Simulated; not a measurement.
**CH2Li (doublet): wave-function methods side by side at distance C1–Li2 = 6.407 Å, 6-31G**

Aim: climb from Hartree-Fock through coupled cluster and multireference methods for CH2Li (doublet) at one geometry and basis, and see what each rung misses.

Computed with an electronic-structure code, Gaussian basis. Level: 6-31G, core rule «outside noble gas», up to 2 orbitals frozen.

The runs, in order: UHF; CCSD(T) on natural orbitals of UHF; CCSD(T) on UHF; BCCD(T) on natural orbitals of UHF; CISD as a restricted active space (open shells left free, so some higher excitations enter); CCSDT(Q) on UHF; CCSDTQ on natural orbitals of UHF; CASSCF and MRCISD+Q, 3 electrons in 3 orbitals; CASSCF and NEVPT2, 3 electrons in 3 orbitals; Full CI.

51 further runs of the same task are left out: 33 for a known fault of the program, 12 that didn't finish, 6 set aside as unsound or not needed. Runs told in other sessions of the task aren't counted.

### 1 The system

The geometry derives from a PBE0/def2-TZVP stationary point (not a proven minimum). One bond is set to the value named and the two fragments are kept rigid.

4 atoms, charge 0, spin multiplicity 2.

Atoms are counted from 1 here; the program's logs count them from 0.

Bond lengths: C1–H3 1.100 Å, C1–H4 1.100 Å. Angles: H3–C1–H4 105.6°.

As a file:

```
C     0.0000    0.0000    1.2692
Li    0.0000    0.0000   -5.1378
H     0.0000    0.8762    1.9343
H     0.0000   -0.8762    1.9343
```

In the tables R marks a restricted open-shell determinant and U an unrestricted one; 'pair' is the active space of 3 electrons in 3 orbitals; energies count from the table's Hartree-Fock row.

### 2 UHF

Input file in.yaml:

```yaml
crystal:
  periodic: [false, false, false]
  atoms:
    - {symbol: C, position_ang: [0.000000, 0.000000, 1.269223]}
    - {symbol: Li, position_ang: [0.000000, 0.000000, -5.137778]}
    - {symbol: H, position_ang: [0.000000, 0.876160, 1.934278]}
    - {symbol: H, position_ang: [0.000000, -0.876160, 1.934278]}
basis:
  gaussian: {orbitals: 6-31G}
magnetization: {spin_polarized: true, initial_magnetization: 1}
hamiltonian: {xc: hf}
output: {orbitals: {seedname: orbitals}}
```

Run with:

```sh
$ dft run in.yaml --threads 1 --pin off --events-out ev --progress --plain --max-ram 2393MiB
```

The log of the run:

```text
Functional definition: HF
  name "HF"
  cite "Fock, Z. Phys. 61, 126 (1930) doi:10.1007/BF01340294"
  parent pbe
  exchange = exact_x
  correlation = 0
317 factors; integrals over basis functions are off by at most 2.9e-4 eV
mean field evaluation 1: about -1254.3571 eV, gradient 1.6e1 eV
mean field evaluation 2: about -1254.3562 eV, gradient 1.6e1 eV
mean field evaluation 4: about -1255.0814 eV, gradient 1.1e1 eV
mean field evaluation 8: about -1259.6423 eV, gradient 1.1e1 eV
mean field evaluation 16: about -1260.6781 eV, gradient 7.3e-5 eV
mean field evaluation 32: about -1259.4760 eV, gradient 3.7e-1 eV
mean field evaluation 64: about -1257.3380 eV, gradient 2.4e0 eV
mean field -1260.67813296 eV, -46.3290668679 hartree, gradient 8.3e-6 eV, S^2 1.764679; 1 other end points of the search recorded, 0 dependent functions left out
reference -1260.67813296 eV, -46.3290668679 hartree; 6, 5 occupied and 16, 17 virtual orbitals, 317 factors
Total energy: -1260.67813296 eV, -46.3290668679 hartree
```

Wall time 0.18 s (1 thread of AMD EPYC 7B13, shared host).

From the report: ⟨S²⟩ of the determinant 1.765 (pure doublet: 0.75). The determinant of HF (⟨S²⟩ 1.76) is far from a pure spin state, so its energy mixes those of several spin states; that is harmless only where they are near-degenerate.

### 3 CCSD(T) on natural orbitals of UHF

in.yaml: that of step 2 with these lines changed.

```diff
@@ -9,4 +9,3 @@
   gaussian: {orbitals: 6-31G}
-magnetization: {spin_polarized: true, initial_magnetization: 1}
-hamiltonian: {xc: hf}
-output: {orbitals: {seedname: orbitals}}
+magnetization: {spin_polarized: false, initial_magnetization: 1}
+correlation: {method: ccsd_t, electrons: outside_noble_gas}
```

Launched as before.

The log of the run, cut to the lines that bear on the results:

```text
Functional definition: HF
  name "HF"
  cite "Fock, Z. Phys. 61, 126 (1930) doi:10.1007/BF01340294"
  parent pbe
[...]
317 factors; integrals over basis functions are off by at most 2.9e-4 eV
[...]
mean field -1259.47939377 eV, -46.2850140152 hartree, gradient 7.7e-7 eV, S^2 0.750000; 7 other end points of the search recorded, 0 dependent functions left out
[...]
determinant -1259.47939377 eV, -46.2850140152 hartree, with singles and doubles -1261.84162839 eV, -46.3718245363 hartree
determinant -1257.56148069 eV, -46.2145320095 hartree, with singles and doubles -1259.92205256 eV, -46.3012814259 hartree
determinant -1257.56011676 eV, -46.2144818861 hartree, with singles and doubles -1259.92052157 eV, -46.3012251627 hartree
determinant -1257.49255767 eV, -46.2119991352 hartree, with singles and doubles -1259.86016220 eV, -46.2990069969 hartree
[...]
determinant -1255.34357295 eV, -46.1330254036 hartree, with singles and doubles -1262.55917638 eV, -46.3981939385 hartree
determinant -1259.47939377 eV, -46.2850140152 hartree, with singles and doubles -1261.84268211 eV, -46.3718632598 hartree
the reference fills the natural orbitals of an unrestricted determinant, so it is not stationary
unrestricted determinant -1260.67813296 eV, -46.3290668679 hartree, S^2 1.7647
2 core orbitals not correlated: weight in the atoms' cores, before any rotation towards them, 1.000 or more for the frozen orbitals, at most 0.000 for the correlated occupied ones
reference -1255.34357295 eV, -46.1330254036 hartree; 4, 3 occupied and 16, 17 virtual orbitals, 317 factors
second order -6.89803034 eV of doubles, -2.54734354 eV of singles
cycle   1  -7.21560514 eV  change   -1.7e-6 eV  update   1.4e-6
cycle   2  -7.21560260 eV  change    2.5e-6 eV  update   1.2e-6
perturbative correction -0.02756617 eV, -0.0010130381 hartree
WARN: these amplitudes may be one of several solutions (largest doubles amplitude 0.06, level shift 10.75 eV)
Total energy: -1262.58674172 eV, -46.3992069463 hartree
```

Run time: 1 s. Hardware: 1 thread of AMD EPYC 7B13, shared host.

From the report: correlation -7.2432 eV; T1 0.371; largest double amplitude 0.06. The report flags that the cluster equations may have other roots.

### 4 CCSD(T) on UHF

in.yaml: that of step 3 with these lines changed.

```diff
@@ -9,3 +9,3 @@
   gaussian: {orbitals: 6-31G}
-magnetization: {spin_polarized: false, initial_magnetization: 1}
+magnetization: {spin_polarized: true, initial_magnetization: 1}
 correlation: {method: ccsd_t, electrons: outside_noble_gas}
```

Launched as before.

The log of the run, cut to the lines that bear on the results:

```text
Functional definition: HF
  name "HF"
  cite "Fock, Z. Phys. 61, 126 (1930) doi:10.1007/BF01340294"
  parent pbe
[...]
317 factors; integrals over basis functions are off by at most 2.9e-4 eV
[...]
mean field -1260.67813296 eV, -46.3290668679 hartree, gradient 1.4e-6 eV, S^2 1.764679; 19 other end points of the search recorded, 0 dependent functions left out
determinant -1260.67813296 eV, -46.3290668679 hartree, with singles and doubles -1262.56262449 eV, -46.3983206544 hartree
determinant -1260.09140623 eV, -46.3075050582 hartree, with singles and doubles -1262.13974218 eV, -46.3827800162 hartree
determinant -1259.47941829 eV, -46.2850149164 hartree, with singles and doubles -1261.84165099 eV, -46.3718253667 hartree
determinant -1259.39957362 eV, -46.2820806788 hartree, with singles and doubles -1262.16419818 eV, -46.3836787576 hartree
[...]
determinant -1260.67813296 eV, -46.3290668679 hartree, with singles and doubles -1262.56274464 eV, -46.3983250699 hartree
determinant -1260.09140623 eV, -46.3075050582 hartree, with singles and doubles -1262.32591875 eV, -46.3896218786 hartree
determinant -1259.39957362 eV, -46.2820806788 hartree, with singles and doubles -1262.21877248 eV, -46.3856843262 hartree
determinant -1259.39891826 eV, -46.2820565948 hartree, with singles and doubles -1262.21850812 eV, -46.3856746111 hartree
2 core orbitals not correlated: weight in the atoms' cores, before any rotation towards them, 1.000 or more for the frozen orbitals, at most 0.000 for the correlated occupied ones
reference -1260.67813296 eV, -46.3290668679 hartree; 4, 3 occupied and 16, 17 virtual orbitals, 317 factors
second order -1.46244034 eV of doubles, -0.00000000 eV of singles
cycle   1  -1.88461329 eV  change   -1.6e-6 eV  update   8.4e-6
perturbative correction -0.01766838 eV, -0.0006493011 hartree
Total energy: -1262.58041463 eV, -46.3989744301 hartree
```

It took 1.6 s on 1 thread of AMD EPYC 7B13, shared host.

From the report: ⟨S²⟩ of the determinant 1.765 (pure doublet: 0.75); correlation -1.9023 eV; T1 0.006; largest double amplitude 0.05. The determinant of CCSD(T) (⟨S²⟩ 1.76) is far from a pure spin state, so its energy mixes those of several spin states; high orders of coupled cluster remove much of that, low ones don't.

### 5 BCCD(T) on natural orbitals of UHF

in.yaml: that of step 4 with these lines changed.

```diff
@@ -9,3 +9,3 @@
   gaussian: {orbitals: 6-31G}
-magnetization: {spin_polarized: true, initial_magnetization: 1}
-correlation: {method: ccsd_t, electrons: outside_noble_gas}
+magnetization: {spin_polarized: false, initial_magnetization: 1}
+correlation: {method: bccd_t, electrons: outside_noble_gas}
```

Launched as before.

The log of the run, cut to the lines that bear on the results:

```text
Functional definition: HF
  name "HF"
  cite "Fock, Z. Phys. 61, 126 (1930) doi:10.1007/BF01340294"
  parent pbe
[...]
317 factors; integrals over basis functions are off by at most 2.9e-4 eV
[...]
mean field -1259.47939377 eV, -46.2850140152 hartree, gradient 7.7e-7 eV, S^2 0.750000; 7 other end points of the search recorded, 0 dependent functions left out
[...]
determinant -1259.47939377 eV, -46.2850140152 hartree, with singles and doubles -1261.84162839 eV, -46.3718245363 hartree
determinant -1257.56148069 eV, -46.2145320095 hartree, with singles and doubles -1259.92205256 eV, -46.3012814259 hartree
determinant -1257.56011676 eV, -46.2144818861 hartree, with singles and doubles -1259.92052157 eV, -46.3012251627 hartree
determinant -1257.49255767 eV, -46.2119991352 hartree, with singles and doubles -1259.86016220 eV, -46.2990069969 hartree
[...]
determinant -1255.34357295 eV, -46.1330254036 hartree, with singles and doubles -1262.55917638 eV, -46.3981939385 hartree
determinant -1259.47939377 eV, -46.2850140152 hartree, with singles and doubles -1261.84268211 eV, -46.3718632598 hartree
the reference fills the natural orbitals of an unrestricted determinant, so it is not stationary
unrestricted determinant -1260.67813296 eV, -46.3290668679 hartree, S^2 1.7647
2 core orbitals not correlated: weight in the atoms' cores, before any rotation towards them, 1.000 or more for the frozen orbitals, at most 0.000 for the correlated occupied ones
reference -1255.34357295 eV, -46.1330254036 hartree; 4, 3 occupied and 16, 17 virtual orbitals, 317 factors
second order -6.89803034 eV of doubles, -2.54734354 eV of singles
cycle   1  -7.40324630 eV  change   -1.9e-1 eV  update   4.5e-2
[...]
cycle  23  -7.21794671 eV  change    6.2e-6 eV  update   1.6e-6
perturbative correction -0.01803696 eV, -0.0006628459 hartree
WARN: these amplitudes may be one of several solutions (largest doubles amplitude 0.05, level shift 10.75 eV)
Total energy: -1262.57955662 eV, -46.3989428986 hartree
```

Run time: 1.3 s. Hardware: 1 thread of AMD EPYC 7B13, shared host.

From the report: correlation -7.2360 eV; largest double amplitude 0.05. The report flags that the cluster equations may have other roots.

### 6 CISD as a restricted active space (open shells left free, so some higher excitations enter)

in.yaml: that of step 5 with these lines changed.

```diff
@@ -10,2 +10,2 @@
 magnetization: {spin_polarized: false, initial_magnetization: 1}
-correlation: {method: bccd_t, electrons: outside_noble_gas}
+correlation: {active_space: {ras: {orbitals: [3, 1, 16], electrons: 7, max_holes: 2, max_particles: 2}, fixed_orbitals: true}}
```

The command is unchanged.

The log of the run:

```text
Functional definition: HF
  name "HF"
  cite "Fock, Z. Phys. 61, 126 (1930) doi:10.1007/BF01340294"
  parent pbe
  exchange = exact_x
  correlation = 0
317 factors; integrals over basis functions are off by at most 2.9e-4 eV
mean field evaluation 1: about -1254.3878 eV, gradient 2.2e1 eV
mean field evaluation 2: about -1254.3868 eV, gradient 2.2e1 eV
mean field evaluation 4: about -1259.2918 eV, gradient 6.1e0 eV
mean field evaluation 8: about -1259.4795 eV, gradient 2.3e-1 eV
mean field evaluation 16: about -1254.3878 eV, gradient 2.2e1 eV
mean field evaluation 32: about -1256.7880 eV, gradient 3.3e0 eV
mean field evaluation 64: about -1259.4817 eV, gradient 2.1e-1 eV
mean field -1259.47939377 eV, -46.2850140152 hartree, gradient 7.7e-7 eV, S^2 0.750000; 5 other end points of the search recorded, 0 dependent functions left out
reference -1259.47939377 eV, -46.2850140152 hartree; 6, 5 occupied and 16, 17 virtual orbitals, 317 factors
state -1261.75587216 eV, -46.3686730532 hartree
Total energy: -1261.75587216 eV, -46.3686730532 hartree
```

It took 0.54 s on 1 thread of AMD EPYC 7B13, shared host.

From the report: 1,997 determinants.

### 7 CCSDT(Q) on UHF

in.yaml: that of step 6 with these lines changed.

```diff
@@ -9,3 +9,3 @@
   gaussian: {orbitals: 6-31G}
-magnetization: {spin_polarized: false, initial_magnetization: 1}
-correlation: {active_space: {ras: {orbitals: [3, 1, 16], electrons: 7, max_holes: 2, max_particles: 2}, fixed_orbitals: true}}
+magnetization: {spin_polarized: true, initial_magnetization: 1}
+correlation: {method: ccsdt_q, electrons: outside_noble_gas}
```

Same command.

The log of the run, cut to the lines that bear on the results:

```text
Functional definition: HF
  name "HF"
  cite "Fock, Z. Phys. 61, 126 (1930) doi:10.1007/BF01340294"
  parent pbe
[...]
469 factors; integrals over basis functions are off by at most 8.6e-8 eV
[...]
mean field -1260.67812878 eV, -46.3290667142 hartree, gradient 1.4e-6 eV, S^2 1.764678; 19 other end points of the search recorded, 0 dependent functions left out
determinant -1260.67812878 eV, -46.3290667142 hartree, with singles and doubles -1262.56262552 eV, -46.3983206920 hartree
determinant -1260.09139548 eV, -46.3075046632 hartree, with singles and doubles -1262.13973715 eV, -46.3827798313 hartree
determinant -1259.47939430 eV, -46.2850140349 hartree, with singles and doubles -1261.84163726 eV, -46.3718248622 hartree
determinant -1259.39956808 eV, -46.2820804753 hartree, with singles and doubles -1262.16419815 eV, -46.3836787564 hartree
[...]
determinant -1260.67812878 eV, -46.3290667142 hartree, with singles and doubles -1262.56274565 eV, -46.3983251070 hartree
determinant -1260.09139548 eV, -46.3075046632 hartree, with singles and doubles -1262.32591200 eV, -46.3896216306 hartree
determinant -1259.39956808 eV, -46.2820804753 hartree, with singles and doubles -1262.21878096 eV, -46.3856846376 hartree
determinant -1259.39891383 eV, -46.2820564319 hartree, with singles and doubles -1262.21847005 eV, -46.3856732119 hartree
2 core orbitals not correlated: weight in the atoms' cores, before any rotation towards them, 1.000 or more for the frozen orbitals, at most 0.000 for the correlated occupied ones
reference -1260.67812878 eV, -46.3290667142 hartree; 4, 3 occupied and 16, 17 virtual orbitals, 469 factors
second order -1.46247330 eV of doubles, -0.00000000 eV of singles
cycle   1  -1.74959395 eV  change   -2.9e-1 eV  update   3.7e-2
[...]
cycle  36  -1.90791665 eV  change    2.3e-9 eV  update   6.1e-7
perturbative correction -0.00162376 eV, -0.0000596721 hartree
Total energy: -1262.58766919 eV, -46.3992410301 hartree
```

Wall time 9 s (1 thread of AMD EPYC 7B13, shared host).

From the report: ⟨S²⟩ of the determinant 1.765 (pure doublet: 0.75); correlation -1.9095 eV; T1 0.006; largest double amplitude 0.05. The determinant of CCSDT(Q) (⟨S²⟩ 1.76) is far from a pure spin state, so its energy mixes those of several spin states; high orders of coupled cluster remove much of that, low ones don't.

### 8 CCSDTQ on natural orbitals of UHF

in.yaml: that of step 7 with these lines changed.

```diff
@@ -9,3 +9,3 @@
   gaussian: {orbitals: 6-31G}
-magnetization: {spin_polarized: true, initial_magnetization: 1}
-correlation: {method: ccsdt_q, electrons: outside_noble_gas}
+magnetization: {spin_polarized: false, initial_magnetization: 1}
+correlation: {method: ccsdtq, electrons: outside_noble_gas}
```

The command is unchanged.

The log of the run:

```text
Functional definition: HF
  name "HF"
  cite "Fock, Z. Phys. 61, 126 (1930) doi:10.1007/BF01340294"
  parent pbe
  exchange = exact_x
  correlation = 0
469 factors; integrals over basis functions are off by at most 8.6e-8 eV
mean field evaluation 1: about -1254.3878 eV, gradient 2.2e1 eV
mean field evaluation 2: about -1254.3868 eV, gradient 2.2e1 eV
mean field evaluation 4: about -1259.2918 eV, gradient 6.1e0 eV
mean field evaluation 8: about -1259.4795 eV, gradient 2.3e-1 eV
mean field evaluation 16: about -1254.3871 eV, gradient 2.2e1 eV
mean field evaluation 32: about -1256.6045 eV, gradient 3.0e-3 eV
mean field evaluation 64: about -1259.4948 eV, gradient 3.9e-1 eV
mean field evaluation 96: about -1255.9797 eV, gradient 4.1e0 eV
mean field evaluation 128: about -1257.5614 eV, gradient 2.9e-2 eV
mean field evaluation 160: about -1255.4613 eV, gradient 9.3e-5 eV
mean field evaluation 192: about -1253.5932 eV, gradient 5.3e-1 eV
mean field evaluation 224: about -1257.5033 eV, gradient 2.3e0 eV
mean field evaluation 256: about -1259.4794 eV, gradient 2.8e-1 eV
mean field evaluation 288: about -1253.8010 eV, gradient 1.5e0 eV
mean field evaluation 320: about -1257.5278 eV, gradient 1.7e-1 eV
mean field evaluation 352: about -1253.9776 eV, gradient 2.1e1 eV
mean field -1259.47936978 eV, -46.2850131337 hartree, gradient 7.8e-7 eV, S^2 0.750000; 7 other end points of the search recorded, 0 dependent functions left out
[... 4 lines left out ...]
determinant -1259.47936978 eV, -46.2850131337 hartree, with singles and doubles -1261.84161498 eV, -46.3718240436 hartree
determinant -1257.56145845 eV, -46.2145311923 hartree, with singles and doubles -1259.92204027 eV, -46.3012809743 hartree
determinant -1257.56009426 eV, -46.2144810591 hartree, with singles and doubles -1259.92050931 eV, -46.3012247123 hartree
determinant -1257.49254543 eV, -46.2119986856 hartree, with singles and doubles -1259.86015981 eV, -46.2990069092 hartree
determinant -1256.60450518 eV, -46.1793638084 hartree, with singles and doubles -1261.20506276 eV, -46.3484311808 hartree
determinant -1255.34356461 eV, -46.1330250970 hartree, with singles and doubles -1261.20190580 eV, -46.3483151649 hartree
determinant -1255.34356461 eV, -46.1330250970 hartree, with singles and doubles -1262.55918174 eV, -46.3981941357 hartree
determinant -1259.47936978 eV, -46.2850131337 hartree, with singles and doubles -1261.84266905 eV, -46.3718627797 hartree
the reference fills the natural orbitals of an unrestricted determinant, so it is not stationary
unrestricted determinant -1260.67812878 eV, -46.3290667142 hartree, S^2 1.7647
2 core orbitals not correlated: weight in the atoms' cores, before any rotation towards them, 1.000 or more for the frozen orbitals, at most 0.000 for the correlated occupied ones
[... 1 line left out ...]
second order -6.89808395 eV of doubles, -2.54735975 eV of singles
[... 299 lines left out ...]
the amplitudes didn't converge, or were refused; trying again from first-order amplitudes
[... 299 lines left out ...]
Error: not converged in 300 cycles: update norm 3.348e-4, energy change -6.300e-4 eV, smallest ratio of the change in the update to the step in singles and doubles: 4.0e-6
```

It took 13 min on 1 thread of AMD EPYC 7B13, shared host.

The run did not converge; it gives no energy for the table.

### 9 CASSCF and MRCISD+Q, 3 electrons in 3 orbitals

in.yaml: that of step 8 with these lines changed.

```diff
@@ -10,2 +10,2 @@
 magnetization: {spin_polarized: false, initial_magnetization: 1}
-correlation: {method: ccsdtq, electrons: outside_noble_gas}
+correlation: {method: fic_mrcisd_q, electrons: outside_noble_gas, active_space: {window: {electrons: 3, orbitals: 3}}}
```

Launched as before.

The log of the run, cut to the lines that bear on the results:

```text
Functional definition: HF
  name "HF"
  cite "Fock, Z. Phys. 61, 126 (1930) doi:10.1007/BF01340294"
  parent pbe
[...]
317 factors; integrals over basis functions are off by at most 2.9e-4 eV
[...]
mean field -1259.47939377 eV, -46.2850140152 hartree, gradient 7.7e-7 eV, S^2 0.750000; 5 other end points of the search recorded, 0 dependent functions left out
reference -1259.47939377 eV, -46.2850140152 hartree; 6, 5 occupied and 16, 17 virtual orbitals, 317 factors
state -1260.58914888 eV, -46.3257967634 hartree
contracted CI cycle   1: correlation 0.00000000 eV, 0.0000000000 hartree, residual 1.06e1 eV
contracted CI cycle   2: correlation -1.87298780 eV, -0.0688310320 hartree, residual 1.51e0 eV
contracted CI cycle   3: correlation -1.92651450 eV, -0.0707981019 hartree, residual 3.18e-1 eV
contracted CI cycle   4: correlation -1.92883107 eV, -0.0708832344 hartree, residual 7.12e-2 eV
[...]
contracted CI cycle   4: correlation -1.92703868 eV, -0.0708173653 hartree, residual 2.21e-1 eV
contracted CI cycle   5: correlation -1.92841922 eV, -0.0708680993 hartree, residual 1.09e-1 eV
contracted CI cycle   6: correlation -1.92875727 eV, -0.0708805223 hartree, residual 4.06e-2 eV
contracted CI cycle   7: correlation -1.92879721 eV, -0.0708819899 hartree, residual 1.43e-2 eV
contracted CI cycle   8: correlation -1.92880246 eV, -0.0708821829 hartree, residual 6.19e-3 eV
contracted CI cycle   9: correlation -1.92880360 eV, -0.0708822249 hartree, residual 2.71e-3 eV
contracted CI cycle  10: correlation -1.92880377 eV, -0.0708822310 hartree, residual 9.59e-4 eV
state -1259.89677649 eV, -46.3003525474 hartree; corrected -1261.89687036 eV, -46.3738546411 hartree
state -1260.58914888 eV, -46.3257967634 hartree; corrected -1262.59473084 eV, -46.3995005408 hartree
the orbitals are reached from a further start. From the first start the search ends at -1259.94465488 eV, -46.3021120457 hartree
Total energy: -1262.59473084 eV, -46.3995005408 hartree
```

Wall time 0.85 s (1 thread of AMD EPYC 7B13, shared host).

From the report: 5 determinants; active occupations 1.02, 1.00, 0.98.

(Part 1 of 2 ends here.)
